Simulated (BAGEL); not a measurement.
# HF/3-21G (density fitting with cc-pvqz-jkfit) run of C5H8 (methylenecyclobutane)

Aim: the vertical singlet–triplet gap of C5H8 (methylenecyclobutane) at HF/3-21G (density fitting with cc-pvqz-jkfit), from 2 runs. 

Program for the calculation: BAGEL 1.2.2.

1 further run of the same task is left out (set aside as unsound or not needed). Runs told in other sessions of the task aren't counted.

**Measured values to compare with.**

From NIST CCCBDB, for the gas: dipole moment 0.51 D.

How close the calculation comes is told below.

## Step 1: The system as given

The species is C5H8 (13 atoms), meant as a singlet with charge 0. SMILES: `C=C1CCC1`. The shape is that of a PBE0-D4/def2-TZVP optimisation.

Bond lengths: C1–C2 1.321 Å, C2–C3 1.514 Å, C3–C4 1.549 Å, C2–C5 1.514 Å, C4–C5 1.549 Å, C1–H6 1.085 Å, C1–H7 1.085 Å, C3–H8 1.093 Å, C3–H9 1.093 Å, C4–H10 1.090 Å, C4–H11 1.090 Å, C5–H12 1.093 Å, C5–H13 1.093 Å. Some angles: C1–C2–C3 133.8°, C1–C2–C5 133.8°, C3–C2–C5 92.5°, C2–C3–C4 88.9°, C3–C4–C5 89.7°, C2–C5–C4 88.9°, C2–C1–H6 121.4°, C2–C1–H7 121.4°, C2–C3–H8 114.6°, C2–C3–H9 114.5°.

## Step 2: The energy at HF/3-21G (density fitting with cc-pvqz-jkfit)

Input file job.json:

```json
{ "bagel" : [

{
  "title" : "molecule",
  "basis" : "3-21g",
  "df_basis" : "cc-pvqz-jkfit",
  "angstrom" : true,
  "geometry" : [
    { "atom" : "C", "xyz" : [      -0.841520,       1.779020,       0.365580 ] },
    { "atom" : "C", "xyz" : [      -0.285420,       0.604740,       0.124770 ] },
    { "atom" : "C", "xyz" : [      -0.469540,      -0.780140,       0.707000 ] },
    { "atom" : "C", "xyz" : [       0.614130,      -1.302160,      -0.269050 ] },
    { "atom" : "C", "xyz" : [       0.779370,       0.128440,      -0.839680 ] },
    { "atom" : "H", "xyz" : [      -1.608780,       1.896150,       1.123700 ] },
    { "atom" : "H", "xyz" : [      -0.550120,       2.666280,      -0.186690 ] },
    { "atom" : "H", "xyz" : [      -1.466020,      -1.205130,       0.563320 ] },
    { "atom" : "H", "xyz" : [      -0.216650,      -0.864270,       1.766830 ] },
    { "atom" : "H", "xyz" : [       0.256150,      -2.037260,      -0.989940 ] },
    { "atom" : "H", "xyz" : [       1.505020,      -1.701580,       0.215680 ] },
    { "atom" : "H", "xyz" : [       0.519240,       0.239150,      -1.895280 ] },
    { "atom" : "H", "xyz" : [       1.764130,       0.576740,      -0.686220 ] }
  ]
},

{ "title" : "hf" },

{ "title" : "print", "file" : "orbitals.molden", "orbitals" : true }

]}
```

The run is started by

```console
$ BAGEL_NUM_THREADS=1 BAGEL job.json > job.out
```

Output:

```text
* using 1 threads per process

  ===============================================================
  ===============================================================

  *** Geometry ***

  { "atom" : "C", "xyz" : [     -1.590242,      3.361861,      0.690846 ] },
  { "atom" : "C", "xyz" : [     -0.539366,      1.142793,      0.235781 ] },
  { "atom" : "C", "xyz" : [     -0.887302,     -1.474251,      1.336036 ] },
  { "atom" : "C", "xyz" : [      1.160538,     -2.460726,     -0.508431 ] },
  { "atom" : "C", "xyz" : [      1.472796,      0.242716,     -1.586765 ] },
  { "atom" : "H", "xyz" : [     -3.040154,      3.583204,      2.123485 ] },
  { "atom" : "H", "xyz" : [     -1.039576,      5.038539,     -0.352793 ] },
  { "atom" : "H", "xyz" : [     -2.770376,     -2.277366,      1.064521 ] },
  { "atom" : "H", "xyz" : [     -0.409409,     -1.633234,      3.338825 ] },
  { "atom" : "H", "xyz" : [      0.484053,     -3.849863,     -1.870715 ] },
  { "atom" : "H", "xyz" : [      2.844076,     -3.215520,      0.407576 ] },
  { "atom" : "H", "xyz" : [      0.981221,      0.451928,     -3.581560 ] },
  { "atom" : "H", "xyz" : [      3.333723,      1.089881,     -1.296768 ] },

  Number of auxiliary basis functions:      938

  Since a DF basis is specified, we compute 2- and 3-index integrals:
    o Being stored without compression. Storage requirement is 0.028 GB

  Number of basis functions:       61
  Number of electrons      :       38

    * METHOD: MOLECULE                             1.07

  *** RHF ***

  === Nuclear Repulsion ===
   167.8756465251

      * DIIS with orbital gradients will be used.

  === RHF iteration (3-21g) ===
      0       -192.77714891          0.01598175           0.14
      1       -192.85495536          0.00389278           0.13
      2       -192.86122057          0.00138309           0.12
      3       -192.86190035          0.00012411           0.13
      4       -192.86191288          0.00007014           0.13
      5       -192.86191512          0.00001912           0.13
      6       -192.86191547          0.00000814           0.13
      7       -192.86191553          0.00000263           0.13
      8       -192.86191553          0.00000044           0.13
      9       -192.86191553          0.00000012           0.14
     10       -192.86191553          0.00000003           0.13
     11       -192.86191553          0.00000001           0.13
    * SCF iteration converged.

    * Permanent dipole moment:
           (   -0.074385,     0.157149,     0.032254) a.u.

    * METHOD: HF                                   1.85

    * METHOD: PRINT                                0.01

  ===============================================================
```

Run time: 3.3 s. Hardware: 1 thread of Arm Neoverse V1, shared host; peak memory 0.14 GiB.

## Step 3: The triplet

Input file input.json:

```json
{ "bagel": [

{
  "title": "molecule",
  "basis": "3-21g",
  "df_basis": "cc-pvqz-jkfit",
  "angstrom": true,
  "geometry": [
    { "atom": "C", "xyz": [   -0.841520,    1.779020,    0.365580 ] },
    { "atom": "C", "xyz": [   -0.285420,    0.604740,    0.124770 ] },
    { "atom": "C", "xyz": [   -0.469540,   -0.780140,    0.707000 ] },
    { "atom": "C", "xyz": [    0.614130,   -1.302160,   -0.269050 ] },
    { "atom": "C", "xyz": [    0.779370,    0.128440,   -0.839680 ] },
    { "atom": "H", "xyz": [   -1.608780,    1.896150,    1.123700 ] },
    { "atom": "H", "xyz": [   -0.550120,    2.666280,   -0.186690 ] },
    { "atom": "H", "xyz": [   -1.466020,   -1.205130,    0.563320 ] },
    { "atom": "H", "xyz": [   -0.216650,   -0.864270,    1.766830 ] },
    { "atom": "H", "xyz": [    0.256150,   -2.037260,   -0.989940 ] },
    { "atom": "H", "xyz": [    1.505020,   -1.701580,    0.215680 ] },
    { "atom": "H", "xyz": [    0.519240,    0.239150,   -1.895280 ] },
    { "atom": "H", "xyz": [    1.764130,    0.576740,   -0.686220 ] }
  ]
},
{
  "title": "uhf",
  "nopen": 2
},
{
  "title": "print",
  "file": "orbitals.molden",
  "orbitals": true
}

]}
```

The run is started by

```console
$ BAGEL_NUM_THREADS=1 BAGEL input.json > input.out
```

Output:

```text
* using 1 threads per process

  ===============================================================
  ===============================================================

  *** Geometry ***

  { "atom" : "C", "xyz" : [     -1.590242,      3.361861,      0.690846 ] },
  { "atom" : "C", "xyz" : [     -0.539366,      1.142793,      0.235781 ] },
  { "atom" : "C", "xyz" : [     -0.887302,     -1.474251,      1.336036 ] },
  { "atom" : "C", "xyz" : [      1.160538,     -2.460726,     -0.508431 ] },
  { "atom" : "C", "xyz" : [      1.472796,      0.242716,     -1.586765 ] },
  { "atom" : "H", "xyz" : [     -3.040154,      3.583204,      2.123485 ] },
  { "atom" : "H", "xyz" : [     -1.039576,      5.038539,     -0.352793 ] },
  { "atom" : "H", "xyz" : [     -2.770376,     -2.277366,      1.064521 ] },
  { "atom" : "H", "xyz" : [     -0.409409,     -1.633234,      3.338825 ] },
  { "atom" : "H", "xyz" : [      0.484053,     -3.849863,     -1.870715 ] },
  { "atom" : "H", "xyz" : [      2.844076,     -3.215520,      0.407576 ] },
  { "atom" : "H", "xyz" : [      0.981221,      0.451928,     -3.581560 ] },
  { "atom" : "H", "xyz" : [      3.333723,      1.089881,     -1.296768 ] },

  Number of auxiliary basis functions:      938

  Since a DF basis is specified, we compute 2- and 3-index integrals:
    o Being stored without compression. Storage requirement is 0.028 GB

  Number of basis functions:       61
  Number of electrons      :       38

    * METHOD: MOLECULE                             1.05

  *** Open-shell HF ***

  === Nuclear Repulsion ===
   167.8756465251

      * DIIS with orbital gradients will be used.

  === UHF iteration (3-21g) ===
      0       -192.60048593          0.03213757           0.27
      1       -192.71068078          0.00889089           0.27
      2       -192.72844389          0.00433014           0.26
      3       -192.73188495          0.00150331           0.26
      4       -192.73329945          0.00035553           0.27
      5       -192.73345052          0.00009055           0.26
      6       -192.73347813          0.00002956           0.27
      7       -192.73348913          0.00001285           0.27
      8       -192.73349447          0.00000467           0.25
      9       -192.73349600          0.00000156           0.26
     10       -192.73349640          0.00000064           0.26
     11       -192.73349650          0.00000037           0.26
     12       -192.73349654          0.00000025           0.27
     13       -192.73349655          0.00000012           0.27
     14       -192.73349655          0.00000003           0.28
     15       -192.73349655          0.00000001           0.27
    * SCF iteration converged.

    * S^2 (UHF) is 2.0255

    * Permanent dipole moment:
           (    0.011708,    -0.024458,    -0.004912) a.u.

    * METHOD: UHF                                  4.54

    * METHOD: PRINT                                0.01

  ===============================================================
```

It took 6 s on 1 thread of Arm Neoverse V1, shared host; peak memory 0.14 GiB.

## Step 4: What came out

At HF/3-21G (density fitting with cc-pvqz-jkfit):

```
                                        quantity          value
                           singlet: total energy  -192.86192 Eh
                          singlet: dipole moment         0.45 D
                            singlet: HOMO energy       -9.40 eV
                            singlet: LUMO energy        4.74 eV
                          singlet: HOMO–LUMO gap       14.14 eV
                           triplet: total energy  -192.73350 Eh
                          triplet: dipole moment         0.07 D
                                   triplet: ⟨S²⟩          2.026
vertical energy of the triplet above the singlet       3.494 eV
```

What this shows: At this shape the triplet lies 3.49 eV (337 kJ/mol) above the singlet. At HF/3-21G: The measured dipole moment is 0.51 D (NIST CCCBDB); the computed value is 0.06 D (12 %) too low.
